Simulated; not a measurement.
**CHSi (doublet): PBE, r2SCAN, PBE0, B3LYP, wB97M-V, B2PLYP, RPA-PBE over vertical spin and charge gaps, cc-pVTZ**

How well do these functionals follow the top wave-function level for CHSi (doublet) over vertical spin and charge gaps?

Method: cc-pVTZ, all electrons in the functionals, frozen cores in the correlation of double hybrids and RPA; program: unnamed code, Gaussian basis.

Plan: PBE, r2SCAN, PBE0, B3LYP, wB97M-V, B2PLYP, RPA-PBE, at charge 0, doublet; charge 0, quartet; charge 1, singlet; charge 1, triplet.

7 further runs of the same task are left out: 2 for a known fault of the program, 5 set aside as unsound or not needed.

## Step 1: The geometry

The geometry is a PBE0/def2-TZVP stationary point (not a proven minimum).

3 atoms, charge 0, spin multiplicity 2.

Atoms are counted from 1 here; the program's logs count them from 0.

Bond lengths: Si1–C2 1.726 Å, Si1–H3 1.500 Å. Angles: C2–Si1–H3 180.0°.

Coordinates:

```
Si    0.00000    0.00000    0.07558
C     0.00000    0.00000   -1.65069
H     0.00000    0.00000    1.57511
```

No dispersion term is added; wB97M-V holds VV10 nonlocal correlation. B3LYP takes the VWN-RPA correlation.

The geometry shown and the zero of energy belong to the point charge 0, doublet. The yardstick, UCCSD(T), and other wave-function levels (R restricted, U unrestricted, valence and pair active spaces) come from earlier runs.

## Step 2: PBE, charge 0, doublet

File in.yaml:

```yaml
crystal:
  periodic: [false, false, false]
  atoms:
    - {symbol: Si, position_ang: [0.000000, 0.000000, 0.075579]}
    - {symbol: C, position_ang: [0.000000, 0.000000, -1.650691]}
    - {symbol: H, position_ang: [0.000000, 0.000000, 1.575112]}
basis:
  gaussian: {orbitals: cc-pVTZ}
magnetization: {spin_polarized: true, initial_magnetization: 1}
hamiltonian: {xc: {name: PBE}}
output: {orbitals: {seedname: orbitals}}
```

The run is started by

```
$ dft run in.yaml --threads 1 --pin off --events-out ev --progress --plain --max-ram 4096MiB --backend cpu
```

Log (excerpt; [...] marks lines left out):

```text
Functional definition: PBE
  name "PBE"
  cite "Perdew, Burke & Ernzerhof, Phys. Rev. Lett. 77, 3865 (1996) doi:10.1103/PhysRevLett.77.3865"
  parent pbe
[...]
499 factors; their error is unknown
[...]
mean field -8919.25458263 eV, -327.7765602238 hartree, gradient 2.7e-5 eV, S^2 0.754688; 6 other end points of the search recorded, 0 dependent functions left out
reference -8919.25461056 eV, -327.7765612501 hartree; 11, 10 occupied and 67, 68 virtual orbitals, 499 factors
Total energy: -8919.25461056 eV, -327.7765612501 hartree
```

It took 3.4 s on 1 thread of AMD EPYC 7R13, shared host; peak memory 0.31 GiB.

From the report: ⟨S²⟩ of the determinant 0.755 (pure doublet: 0.75).

## Step 3: PBE, charge 0, quartet

Changes to in.yaml since step 2:

```diff
@@ -8,3 +8,3 @@
   gaussian: {orbitals: cc-pVTZ}
-magnetization: {spin_polarized: true, initial_magnetization: 1}
+magnetization: {spin_polarized: true, initial_magnetization: 3}
 hamiltonian: {xc: {name: PBE}}
```

Same command.

Log (excerpt; [...] marks lines left out):

```text
Functional definition: PBE
  name "PBE"
  cite "Perdew, Burke & Ernzerhof, Phys. Rev. Lett. 77, 3865 (1996) doi:10.1103/PhysRevLett.77.3865"
  parent pbe
[...]
499 factors; their error is unknown
[...]
mean field -8916.89243562 eV, -327.6897529222 hartree, gradient 7.3e-6 eV, S^2 3.768229; 15 other end points of the search recorded, 0 dependent functions left out
reference -8916.89246652 eV, -327.6897540578 hartree; 12, 9 occupied and 66, 69 virtual orbitals, 499 factors
Total energy: -8916.89246652 eV, -327.6897540578 hartree
```

Wall time 8.5 s (1 thread of AMD EPYC 7R13, shared host); peak memory 0.31 GiB.

From the report: ⟨S²⟩ of the determinant 3.768 (pure quartet: 3.75).

From charge 0, doublet: +227.9 kJ/mol.

## Step 4: PBE, charge 1, singlet

Changes to in.yaml since step 3:

```diff
@@ -8,3 +8,4 @@
   gaussian: {orbitals: cc-pVTZ}
-magnetization: {spin_polarized: true, initial_magnetization: 3}
+total_charge: 1
+magnetization: {spin_polarized: true, initial_magnetization: 0}
 hamiltonian: {xc: {name: PBE}}
```

Launched as before.

Log (excerpt; [...] marks lines left out):

```text
Functional definition: PBE
  name "PBE"
  cite "Perdew, Burke & Ernzerhof, Phys. Rev. Lett. 77, 3865 (1996) doi:10.1103/PhysRevLett.77.3865"
  parent pbe
[...]
499 factors; their error is unknown
[...]
mean field -8909.85964469 eV, -327.4313026227 hartree, gradient 3.7e-6 eV, S^2 1.005916; 13 other end points of the search recorded, 0 dependent functions left out
reference -8909.85967636 eV, -327.4313037866 hartree; 10, 10 occupied and 68, 68 virtual orbitals, 499 factors
Total energy: -8909.85967636 eV, -327.4313037866 hartree
```

Run time: 8.5 s. Hardware: 1 thread of AMD EPYC 7R13, shared host; peak memory 0.31 GiB.

From the report: ⟨S²⟩ of the determinant 1.006 (pure singlet: 0.00). The determinant is far from a pure spin state, so its energy mixes those of several spin states (harmless only where they are near-degenerate, as at dissociation).

From charge 0, doublet: +906.5 kJ/mol.

## Step 5: PBE, charge 1, triplet

Changes to in.yaml since step 4:

```diff
@@ -9,3 +9,3 @@
 total_charge: 1
-magnetization: {spin_polarized: true, initial_magnetization: 0}
+magnetization: {spin_polarized: true, initial_magnetization: 2}
 hamiltonian: {xc: {name: PBE}}
```

The command is unchanged.

Log (excerpt; [...] marks lines left out):

```text
Functional definition: PBE
  name "PBE"
  cite "Perdew, Burke & Ernzerhof, Phys. Rev. Lett. 77, 3865 (1996) doi:10.1103/PhysRevLett.77.3865"
  parent pbe
[...]
499 factors; their error is unknown
[...]
mean field -8910.13725294 eV, -327.4415045374 hartree, gradient 4.8e-6 eV, S^2 2.010033; 4 other end points of the search recorded, 0 dependent functions left out
reference -8910.13728624 eV, -327.4415057613 hartree; 11, 9 occupied and 67, 69 virtual orbitals, 499 factors
Total energy: -8910.13728624 eV, -327.4415057613 hartree
```

Wall time 3.6 s (1 thread of AMD EPYC 7R13, shared host); peak memory 0.31 GiB.

From the report: ⟨S²⟩ of the determinant 2.010 (pure triplet: 2.00).

From charge 0, doublet: +879.7 kJ/mol.

## Step 6: r2SCAN, charge 0, doublet

File in.yaml:

```yaml
crystal:
  periodic: [false, false, false]
  atoms:
    - {symbol: Si, position_ang: [0.000000, 0.000000, 0.075579]}
    - {symbol: C, position_ang: [0.000000, 0.000000, -1.650691]}
    - {symbol: H, position_ang: [0.000000, 0.000000, 1.575112]}
basis:
  gaussian: {orbitals: cc-pVTZ}
magnetization: {spin_polarized: true, initial_magnetization: 1}
hamiltonian: {xc: {name: r2SCAN}}
output: {forces: true}
```

The command is unchanged.

Log:

```text
Functional definition: r2SCAN
  name "r2SCAN"
  cite "Furness, Kaplan, Ning, Perdew & Sun, J. Phys. Chem. Lett. 11, 8208 (2020) doi:10.1021/acs.jpclett.0c02405"
  cite "Furness, Kaplan, Ning, Perdew & Sun, J. Phys. Chem. Lett. 11, 9248 (2020) doi:10.1021/acs.jpclett.0c03077"
  parent r2scan
  parameter k0 = 0.174
  parameter k1 = 0.065
  parameter a1 = 4.9479
  exchange = r2scan_x(k0 = k0, k1 = k1, a1 = a1)
  correlation = r2scan_c
499 factors; their error is unknown
mean field evaluation 1: about -8913.8698 eV, gradient 3.8e1 eV
mean field evaluation 2: about -8837.9175 eV, gradient 8.2e1 eV
mean field evaluation 4: about -8922.9755 eV, gradient 5.2e0 eV
mean field evaluation 8: about -8923.2060 eV, gradient 1.7e-1 eV
mean field evaluation 16: about -8923.1828 eV, gradient 1.1e-2 eV
mean field evaluation 32: about -8921.3609 eV, gradient 1.2e1 eV
mean field evaluation 64: about -8922.9986 eV, gradient 1.1e0 eV
mean field -8923.18278319 eV, -327.9209189318 hartree, gradient 5.4e-6 eV, S^2 0.762463; 8 other end points of the search recorded, 0 dependent functions left out
the calculation of the forces begins
reference -8923.18279298 eV, -327.9209192916 hartree; 11, 10 occupied and 67, 68 virtual orbitals, 499 factors
Total energy: -8923.18279298 eV, -327.9209192916 hartree
Atom 0 at     0.000000     0.000000     0.075579 Å, force    -0.000000    -0.000000     0.273441 eV/Å
Atom 1 at     0.000000     0.000000    -1.650691 Å, force     0.000000     0.000000    -0.369425 eV/Å
Atom 2 at     0.000000     0.000000     1.575112 Å, force     0.000000     0.000000     0.095984 eV/Å
Dipole moment:     0.000000     0.000000     0.737849 e Å
```

It took 14 s on 1 thread of AMD EPYC 7R13, shared host; peak memory 0.31 GiB.

From the report: ⟨S²⟩ of the determinant 0.762 (pure doublet: 0.75).

## Step 7: r2SCAN, charge 0, quartet

Changes to in.yaml since step 6:

```diff
@@ -8,3 +8,3 @@
   gaussian: {orbitals: cc-pVTZ}
-magnetization: {spin_polarized: true, initial_magnetization: 1}
+magnetization: {spin_polarized: true, initial_magnetization: 3}
 hamiltonian: {xc: {name: r2SCAN}}
```

The command is unchanged.

Log:

```text
Functional definition: r2SCAN
  name "r2SCAN"
  cite "Furness, Kaplan, Ning, Perdew & Sun, J. Phys. Chem. Lett. 11, 8208 (2020) doi:10.1021/acs.jpclett.0c02405"
  cite "Furness, Kaplan, Ning, Perdew & Sun, J. Phys. Chem. Lett. 11, 9248 (2020) doi:10.1021/acs.jpclett.0c03077"
  parent r2scan
  parameter k0 = 0.174
  parameter k1 = 0.065
  parameter a1 = 4.9479
  exchange = r2scan_x(k0 = k0, k1 = k1, a1 = a1)
  correlation = r2scan_c
499 factors; their error is unknown
mean field evaluation 1: about -8916.7820 eV, gradient 2.4e1 eV
mean field evaluation 2: about -8892.7395 eV, gradient 5.3e1 eV
mean field evaluation 4: about -8920.7604 eV, gradient 5.4e0 eV
mean field evaluation 8: about -8921.0187 eV, gradient 5.6e-2 eV
mean field evaluation 16: about -8920.9938 eV, gradient 1.2e-3 eV
mean field evaluation 32: about -8920.5360 eV, gradient 3.1e0 eV
mean field evaluation 64: about -8920.9938 eV, gradient 2.2e-6 eV
mean field evaluation 96: about -8920.8439 eV, gradient 1.3e0 eV
mean field evaluation 128: about -8919.9757 eV, gradient 1.4e0 eV
mean field -8920.99382405 eV, -327.8404761672 hartree, gradient 4.2e-7 eV, S^2 3.793685; 17 other end points of the search recorded, 0 dependent functions left out
the calculation of the forces begins
reference -8920.99383455 eV, -327.8404765529 hartree; 12, 9 occupied and 66, 69 virtual orbitals, 499 factors
Total energy: -8920.99383455 eV, -327.8404765529 hartree
Atom 0 at     0.000000     0.000000     0.075579 Å, force    -0.000000    -0.000000     5.088626 eV/Å
Atom 1 at     0.000000     0.000000    -1.650691 Å, force     0.000000     0.000000    -4.935819 eV/Å
Atom 2 at     0.000000     0.000000     1.575112 Å, force     0.000000     0.000000    -0.152807 eV/Å
Dipole moment:     0.000000     0.000000     0.523970 e Å
```

It took 23 s on 1 thread of AMD EPYC 7R13, shared host; peak memory 0.31 GiB.

From the report: ⟨S²⟩ of the determinant 3.794 (pure quartet: 3.75).

From charge 0, doublet: +211.2 kJ/mol.

## Step 8: r2SCAN, charge 1, singlet

Changes to in.yaml since step 7:

```diff
@@ -8,4 +8,4 @@
   gaussian: {orbitals: cc-pVTZ}
-magnetization: {spin_polarized: true, initial_magnetization: 3}
+total_charge: 1
+magnetization: {spin_polarized: true, initial_magnetization: 0}
 hamiltonian: {xc: {name: r2SCAN}}
-output: {forces: true}
```

The command is unchanged.

Log (excerpt; [...] marks lines left out):

```text
Functional definition: r2SCAN
  name "r2SCAN"
  cite "Furness, Kaplan, Ning, Perdew & Sun, J. Phys. Chem. Lett. 11, 8208 (2020) doi:10.1021/acs.jpclett.0c02405"
  cite "Furness, Kaplan, Ning, Perdew & Sun, J. Phys. Chem. Lett. 11, 9248 (2020) doi:10.1021/acs.jpclett.0c03077"
  parent r2scan
[...]
499 factors; their error is unknown
[...]
mean field -8913.91763754 eV, -327.5804311094 hartree, gradient 3.2e-5 eV, S^2 1.012468; 10 other end points of the search recorded, 0 dependent functions left out
reference -8913.91764812 eV, -327.5804314980 hartree; 10, 10 occupied and 68, 68 virtual orbitals, 499 factors
Total energy: -8913.91764812 eV, -327.5804314980 hartree
```

It took 20 s on 1 thread of AMD EPYC 7R13, shared host; peak memory 0.31 GiB.

From the report: ⟨S²⟩ of the determinant 1.012 (pure singlet: 0.00). The determinant is far from a pure spin state, so its energy mixes those of several spin states (harmless only where they are near-degenerate, as at dissociation).

From charge 0, doublet: +894.0 kJ/mol.

## Step 9: r2SCAN, charge 1, triplet

Changes to in.yaml since step 8:

```diff
@@ -9,3 +9,4 @@
 total_charge: 1
-magnetization: {spin_polarized: true, initial_magnetization: 0}
+magnetization: {spin_polarized: true, initial_magnetization: 2}
 hamiltonian: {xc: {name: r2SCAN}}
+output: {forces: true}
```

Launched as before.

Log:

```text
Functional definition: r2SCAN
  name "r2SCAN"
  cite "Furness, Kaplan, Ning, Perdew & Sun, J. Phys. Chem. Lett. 11, 8208 (2020) doi:10.1021/acs.jpclett.0c02405"
  cite "Furness, Kaplan, Ning, Perdew & Sun, J. Phys. Chem. Lett. 11, 9248 (2020) doi:10.1021/acs.jpclett.0c03077"
  parent r2scan
  parameter k0 = 0.174
  parameter k1 = 0.065
  parameter a1 = 4.9479
  exchange = r2scan_x(k0 = k0, k1 = k1, a1 = a1)
  correlation = r2scan_c
499 factors; their error is unknown
mean field evaluation 1: about -8905.0979 eV, gradient 3.7e1 eV
mean field evaluation 2: about -8848.6020 eV, gradient 7.2e1 eV
mean field evaluation 4: about -8913.8668 eV, gradient 5.4e0 eV
mean field evaluation 8: about -8914.1225 eV, gradient 1.8e-1 eV
mean field evaluation 16: about -8914.0978 eV, gradient 1.0e-3 eV
mean field evaluation 32: about -8913.6496 eV, gradient 1.4e0 eV
mean field -8914.09780745 eV, -327.5870522314 hartree, gradient 1.9e-5 eV, S^2 2.029114; 6 other end points of the search recorded, 0 dependent functions left out
the calculation of the forces begins
reference -8914.09781841 eV, -327.5870526341 hartree; 11, 9 occupied and 67, 69 virtual orbitals, 499 factors
Total energy: -8914.09781841 eV, -327.5870526341 hartree
Atom 0 at     0.000000     0.000000     0.075579 Å, force    -0.000000    -0.000000     2.809249 eV/Å
Atom 1 at     0.000000     0.000000    -1.650691 Å, force    -0.000000     0.000000    -2.857392 eV/Å
Atom 2 at     0.000000     0.000000     1.575112 Å, force     0.000000     0.000000     0.048143 eV/Å
Dipole moment:     0.000000     0.000000     0.682200 e Å
```

Run time: 11 s. Hardware: 1 thread of AMD EPYC 7R13, shared host; peak memory 0.31 GiB.

From the report: ⟨S²⟩ of the determinant 2.029 (pure triplet: 2.00).

From charge 0, doublet: +876.6 kJ/mol.

## Step 10: PBE0, charge 0, doublet

Changes to in.yaml since step 9:

```diff
@@ -8,5 +8,4 @@
   gaussian: {orbitals: cc-pVTZ}
-total_charge: 1
-magnetization: {spin_polarized: true, initial_magnetization: 2}
-hamiltonian: {xc: {name: r2SCAN}}
-output: {forces: true}
+magnetization: {spin_polarized: true, initial_magnetization: 1}
+hamiltonian: {xc: {name: PBE0}}
+output: {forces: true, orbitals: {seedname: orbitals}}
```

Same command.

Log (excerpt; [...] marks lines left out):

```text
Functional definition: PBE0
  name "PBE0"
  cite "Adamo & Barone, J. Chem. Phys. 110, 6158 (1999) doi:10.1063/1.478522"
  cite "Perdew, Burke & Ernzerhof, Phys. Rev. Lett. 77, 3865 (1996) doi:10.1103/PhysRevLett.77.3865"
  parent pbe
[...]
517 factors; their error is unknown
[...]
mean field -8919.71445345 eV, -327.7934601648 hartree, gradient 1.2e-5 eV, S^2 0.756466; 4 other end points of the search recorded, 0 dependent functions left out
[...]
reference -8919.71447461 eV, -327.7934609424 hartree; 11, 10 occupied and 67, 68 virtual orbitals, 517 factors
Total energy: -8919.71447461 eV, -327.7934609424 hartree
Atom 0 at     0.000000     0.000000     0.075579 Å, force     0.000000    -0.000000     0.096195 eV/Å
Atom 1 at     0.000000     0.000000    -1.650691 Å, force    -0.000000     0.000000    -0.105060 eV/Å
Atom 2 at     0.000000     0.000000     1.575112 Å, force    -0.000000     0.000000     0.008866 eV/Å
Dipole moment:     0.000000     0.000000     0.769212 e Å
```

Wall time 2.9 s (1 thread of AMD EPYC 7R13, shared host); peak memory 0.31 GiB.

From the report: ⟨S²⟩ of the determinant 0.756 (pure doublet: 0.75).

The fields below are evaluated on a grid from the run's orbitals.

Frontier orbitals at PBE0/cc-pVTZ (alpha spin), with the share of their density that lies nearest to each atom:

```
orbital  energy (eV)                     lies on
 HOMO-1        -7.85           C2 55 %; Si1 42 %
   HOMO        -6.96           C2 52 %; Si1 44 %
   LUMO        -2.21  Si1 46 %; C2 37 %; H3 17 %
```

ELF in a plane through or near 3 of the atoms.

Ten even steps from ' ' (0.00) to '@' (1.00):
```
                                                        
                                                        
                        ......                          
          ......      ..::--::..                        
        ..::::::......::--==--::............            
      ..==++++==--::::==++++==--::--++**++==::          
    ..==########**====****==----==##%%@@@@%%++::        
    ::**%%@@@@%%##++**##==..  ..++@@@@@@@@@@%%==        
    ==##@@@@@@##::::**##..--++::--@@@@@@@@@@@@**        
  ..==##@@@@@@==++::++**::##%%==::@@@@@@@@@@@@##        
  ..==##@@@@@@==##==++**::####++::@@@@@@@@@@@@##        
    ==##@@@@@@##..::**##..==**::--@@@@@@@@@@@@**        
    ::**%%@@@@%%**++****==......++@@@@@@@@@@%%==        
    ..==########**====****==----==##%%@@@@%%++::        
      ..==++++==--::::==++++==--::--++**++==::          
        ..::::::......::--==--::..........              
          ......      ..::--::..                        
                        ......                          
                                                        
                                                        
```
The map spans 8.5 Å across and 5.2 Å up, centred on the molecule. Atoms in the plane (x, y in Å): Si1 (0.1, 0.0), C2 (-1.7, 0.0), H3 (1.6, 0.0).

On the surface of density 0.002 e/bohr³ the electrostatic potential runs from -1.53 V near C2 to 2.30 V near Si1.

The spin density lies nearest to C2 55 %; Si1 43 %.

## Step 11: PBE0, charge 0, quartet

Changes to in.yaml since step 10:

```diff
@@ -8,3 +8,3 @@
   gaussian: {orbitals: cc-pVTZ}
-magnetization: {spin_polarized: true, initial_magnetization: 1}
+magnetization: {spin_polarized: true, initial_magnetization: 3}
 hamiltonian: {xc: {name: PBE0}}
```

Same command.

Log (excerpt; [...] marks lines left out):

```text
Functional definition: PBE0
  name "PBE0"
  cite "Adamo & Barone, J. Chem. Phys. 110, 6158 (1999) doi:10.1063/1.478522"
  cite "Perdew, Burke & Ernzerhof, Phys. Rev. Lett. 77, 3865 (1996) doi:10.1103/PhysRevLett.77.3865"
  parent pbe
[...]
517 factors; their error is unknown
[...]
mean field -8917.61411121 eV, -327.7162740110 hartree, gradient 6.1e-6 eV, S^2 3.775610; 6 other end points of the search recorded, 0 dependent functions left out
[...]
reference -8917.61413464 eV, -327.7162748721 hartree; 12, 9 occupied and 66, 69 virtual orbitals, 517 factors
Total energy: -8917.61413464 eV, -327.7162748721 hartree
Atom 0 at     0.000000     0.000000     0.075579 Å, force     0.000000    -0.000000     4.967001 eV/Å
Atom 1 at     0.000000     0.000000    -1.650691 Å, force    -0.000000     0.000000    -4.766741 eV/Å
Atom 2 at     0.000000     0.000000     1.575112 Å, force    -0.000000     0.000000    -0.200260 eV/Å
Dipole moment:     0.000000     0.000000     0.546907 e Å
```

It took 7 s on 1 thread of AMD EPYC 7R13, shared host; peak memory 0.31 GiB.

From the report: ⟨S²⟩ of the determinant 3.776 (pure quartet: 3.75).

From charge 0, doublet: +202.7 kJ/mol.

The fields below are evaluated on a grid from the run's orbitals.

Frontier orbitals at PBE0/cc-pVTZ (alpha spin), with the share of their density that lies nearest to each atom:

```
orbital  energy (eV)                     lies on
   HOMO        -4.47  Si1 51 %; C2 34 %; H3 16 %
   LUMO        -2.38  Si1 48 %; C2 36 %; H3 16 %
```

ELF in a plane through or near 3 of the atoms.

Values, 10 rows by 14 columns:
```
0.00 0.00 0.00 0.00 0.00 0.01 0.01 0.01 0.00 0.00 0.00 0.00 0.00 0.00
0.00 0.00 0.02 0.04 0.04 0.06 0.15 0.08 0.02 0.01 0.00 0.00 0.00 0.00
0.00 0.01 0.18 0.28 0.20 0.18 0.44 0.26 0.09 0.10 0.10 0.02 0.00 0.00
0.00 0.13 0.67 0.77 0.62 0.53 0.70 0.31 0.39 0.79 0.82 0.44 0.01 0.00
0.00 0.35 0.89 0.93 0.28 0.70 0.18 0.59 0.33 1.00 0.99 0.87 0.04 0.00
0.01 0.41 0.91 0.94 0.74 0.54 0.23 0.75 0.19 1.00 1.00 0.91 0.06 0.00
0.00 0.25 0.82 0.89 0.67 0.68 0.50 0.10 0.49 0.96 0.96 0.73 0.02 0.00
0.00 0.05 0.42 0.55 0.40 0.34 0.63 0.37 0.21 0.39 0.41 0.14 0.00 0.00
0.00 0.00 0.09 0.17 0.13 0.13 0.34 0.20 0.06 0.04 0.04 0.01 0.00 0.00
0.00 0.00 0.00 0.01 0.01 0.02 0.04 0.02 0.01 0.00 0.00 0.00 0.00 0.00
```
The map spans 8.5 Å across and 5.2 Å up, centred on the molecule. Atoms in the plane (x, y in Å): Si1 (0.1, 0.0), C2 (-1.7, 0.0), H3 (1.6, 0.0).

On the surface of density 0.002 e/bohr³ the electrostatic potential runs from -1.51 V near C2 to 2.25 V near Si1.

The spin density lies nearest to C2 48 %; Si1 45 %; H3 7 %.

## Step 12: PBE0, charge 1, singlet

Changes to in.yaml since step 11:

```diff
@@ -8,4 +8,5 @@
   gaussian: {orbitals: cc-pVTZ}
-magnetization: {spin_polarized: true, initial_magnetization: 3}
+total_charge: 1
+magnetization: {spin_polarized: true, initial_magnetization: 0}
 hamiltonian: {xc: {name: PBE0}}
-output: {forces: true, orbitals: {seedname: orbitals}}
+output: {orbitals: {seedname: orbitals}}
```

The command is unchanged.

Log (excerpt; [...] marks lines left out):

```text
Functional definition: PBE0
  name "PBE0"
  cite "Adamo & Barone, J. Chem. Phys. 110, 6158 (1999) doi:10.1063/1.478522"
  cite "Perdew, Burke & Ernzerhof, Phys. Rev. Lett. 77, 3865 (1996) doi:10.1103/PhysRevLett.77.3865"
  parent pbe
[...]
517 factors; their error is unknown
[...]
mean field -8910.46072921 eV, -327.4533920712 hartree, gradient 2.6e-5 eV, S^2 1.006857; 6 other end points of the search recorded, 0 dependent functions left out
reference -8910.46075294 eV, -327.4533929432 hartree; 10, 10 occupied and 68, 68 virtual orbitals, 517 factors
Total energy: -8910.46075294 eV, -327.4533929432 hartree
```

Wall time 4.3 s (1 thread of AMD EPYC 7R13, shared host); peak memory 0.31 GiB.

From the report: ⟨S²⟩ of the determinant 1.007 (pure singlet: 0.00). The determinant is far from a pure spin state, so its energy mixes those of several spin states (harmless only where they are near-degenerate, as at dissociation).

From charge 0, doublet: +892.8 kJ/mol.

[end of part 1 of 3]
